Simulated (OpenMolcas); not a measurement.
# C2H3F3 (1,1,1-trifluoroethane) at M06/cc-pVTZ (RICD fitting)

What is the vertical ionisation energy of C2H3F3 (1,1,1-trifluoroethane) at M06/cc-pVTZ (RICD fitting)? 

Program for the calculation: OpenMolcas 26.06.

**Experimental background.**

NIST CCCBDB quotes, for the gas: dipole moment 2.32 D.

The runs below are set against these values where they give the same quantity.

**1. The molecule**

C2H3F3 has 8 atoms, charge 0, and is taken as a singlet. As SMILES, `CC(F)(F)F`. The shape is that of a PBE0-D4/def2-TZVP optimisation.

Bond lengths: C1–C2 1.497 Å, C2–F3 1.341 Å, C2–F4 1.341 Å, C2–F5 1.341 Å, C1–H6 1.089 Å, C1–H7 1.089 Å, C1–H8 1.089 Å. Some angles: C1–C2–F3 111.8°, C1–C2–F4 111.8°, C1–C2–F5 111.8°, F3–C2–F4 107.1°, F3–C2–F5 107.1°, F4–C2–F5 107.1°, C2–C1–H6 109.3°, C2–C1–H7 109.3°, C2–C1–H8 109.3°, H6–C1–H7 109.7°.

**2. Energy and forces at M06/cc-pVTZ (RICD fitting)**

The input, mol.xyz:

```xyz
8

C     -0.615400    -0.141500     0.471500
C      0.557600     0.109900    -0.423700
F      1.692800    -0.382000     0.093900
F      0.395200    -0.458200    -1.627700
F      0.754200     1.420300    -0.629900
H     -0.441600     0.335800     1.434900
H     -0.738000    -1.214600     0.611200
H     -1.512600     0.273100     0.014000
```

The input, job.input:

```
>>> EXPORT MOLCAS_PRINT=2
&GATEWAY
BASLIB=$CurrDir
COORD=mol.xyz
BASIS=cc-pVTZ
GROUP=NoSym
RICD
&SEWARD
&SCF
KSDFT=M06
PRORBITALS=0
&ALASKA
```

The basis set cc-pVTZ is read from a file made from the Basis Set Exchange's data (not shown).

Started as:

```sh
$ export MOLCAS_MEM=1860
$ pymolcas job.input > job.log
```

Output:

```text
--- Start Module: gateway ---
[...]
--- Stop Module: gateway /rc=_RC_ALL_IS_WELL_ ---
[...]
      Basis functions          192
[...]
--- Start Module: scf ---
[...]
       Convergence after  11 Iterations
[...]
::    Total KS-DFT energy                            -377.5423204096
[...]
      Total spin, S                                     0.0000000000
[...]
      Total electronic charge=   42.000000
      Total            charge=   -0.000000
[...]
      Dipole Moment (debye):
      Origin of the operator (angstrom)=    0.6021    0.1194   -0.4577
                   X= -1.7564E+00               Y= -3.7581E-01               Z=  1.3406E+00           Total=  2.2413E+00
      Quadrupole Moment (debye*angstrom):
[...]
--- Stop Module: scf /rc=_RC_ALL_IS_WELL_ ---
[...]
--- Start Module: alaska ---
[...]
 *              Molecular gradients               *
 **************************************************
  Irreducible representation: a
 ------------------------------------------------------------------------------------------
                              X                       Y                       Z
 ------------------------------------------------------------------------------------------
  C1               -1.93676820181832E-03   -4.04971044223323E-04    1.46791131928214E-03
  C2               -4.16353053651886E-03   -6.88995703806206E-04    3.30318858964684E-03
  F3                6.13236884437640E-03   -2.37358217148653E-03    2.26261626178470E-03
  F4               -4.64824455118418E-04   -2.88269921760786E-03   -6.41184817483875E-03
  F5                1.37390102797053E-03    6.56791878224894E-03   -1.41126831621863E-03
  H6                2.25711971419351E-04    5.46688051012545E-04    1.14136470783777E-03
  H7               -1.33778198914136E-04   -1.25657439800531E-03    1.76193261587798E-04
  H8               -1.03308045136163E-03    4.92215701664689E-04   -5.28157649324346E-04
[...]
--- Stop Module: alaska /rc=_RC_ALL_IS_WELL_ ---
[...]
```

Wall time 54 s (1 thread of Arm Neoverse V1, shared host); peak memory 0.64 GiB.

**3. The doublet cation, same level**

mol.xyz is that of step 2.

The input, job.inp:

```
* C2H3F3 Kohn-Sham DFT
&GATEWAY
BASLIB
$CurrDir
COORD
mol.xyz
BASIS
cc-pVTZ
GROUP
NoSym
RICD
&SEWARD
&SCF
UHF
CHARGE
1
SPIN
2
KSDFT
M06
PRORBITALS
0
&ALASKA
```

The basis set cc-pVTZ is read from a file made from the Basis Set Exchange's data (not shown).

Started as:

```sh
$ export MOLCAS_MEM=1860
$ pymolcas job.inp > job.log
```

Output:

```text
--- Start Module: gateway ---
[...]
--- Stop Module: gateway /rc=_RC_ALL_IS_WELL_ ---
[...]
      Basis functions          192
[...]
--- Start Module: scf ---
[...]
       Convergence after  16 Iterations
[...]
::    Total KS-DFT energy                            -377.0452082052
[...]
      Total spin, S                                     0.5014542240
[...]
      Total electronic charge=   41.000000
      Total            charge=    1.000000
[...]
      Dipole Moment (debye):
      Origin of the operator (angstrom)=    0.6021    0.1194   -0.4577
                   X= -3.4322E+00               Y= -7.3492E-01               Z=  2.6196E+00           Total=  4.3798E+00
      Center of Charge (angstrom)
[...]
--- Stop Module: scf /rc=_RC_ALL_IS_WELL_ ---
[...]
--- Start Module: alaska ---
[...]
 *              Molecular gradients               *
 **************************************************
  Irreducible representation: a
 ------------------------------------------------------------------------------------------
                              X                       Y                       Z
 ------------------------------------------------------------------------------------------
  C1                7.42284368117136E-02    1.58960596090518E-02   -5.66742063998191E-02
  C2               -1.36364446983380E-01   -2.91133390811769E-02    1.04064210152317E-01
  F3                7.27358033110832E-02   -1.71747141825396E-02    6.20897332175119E-03
  F4                1.48459272595791E-02   -2.06326723499366E-02   -7.05669168689020E-02
  F5                3.08619667993333E-02    6.30825261882606E-02   -2.60860336178057E-02
  H6               -9.42681134180079E-03    6.92430957012546E-03    2.95834440665868E-02
  H7               -1.55635693920266E-02   -2.46938477963896E-02    1.28618280282229E-02
  H8               -3.13173064647518E-02    5.71167804262318E-03    6.08701317764471E-04
[...]
--- Stop Module: alaska /rc=_RC_ALL_IS_WELL_ ---
[...]
```

Wall time 2.1 min (1 thread of Arm Neoverse V1, shared host); peak memory 0.65 GiB.

**4. Summary of results**

Level: M06/cc-pVTZ (RICD fitting).

| quantity | value |
| --- | --- |
| singlet C2H3F3: total energy | -377.54232 Eh |
| singlet C2H3F3: dipole moment | 2.24 D |
| singlet C2H3F3: HOMO energy | -10.97 eV |
| singlet C2H3F3: LUMO energy | 1.07 eV |
| singlet C2H3F3: HOMO–LUMO gap | 12.04 eV |
| singlet C2H3F3: largest force on an atom | 0.362 eV/Å |
| doublet cation: total energy | -377.04521 Eh |
| doublet cation: HOMO energy (highest over α and β) | -18.74 eV |
| doublet cation: LUMO energy (lowest over α and β) | -16.13 eV |
| doublet cation: ⟨S²⟩ | 0.753 |
| vertical ionisation energy (to the doublet cation) | 13.527 eV |

In words: This program's gradients are faulty for this kind of reference, so any forces in the log (doublet cation) can't be trusted; the energy can. Removing an electron at fixed nuclei costs 13.53 eV (1305 kJ/mol). The largest force (singlet C2H3F3) is 0.36 eV/Å: the shape isn't a stationary point for this species at this level. The negative HOMO energy of the first species, 10.97 eV, lies 2.56 eV below that difference. At M06/cc-pVTZ: The measured dipole moment is 2.32 D (NIST CCCBDB); the computed value is 0.08 D (3 %) too low. Mulliken charges (doublet cation) run from -0.04 on C1 to +0.59 on C2; they depend strongly on the basis.
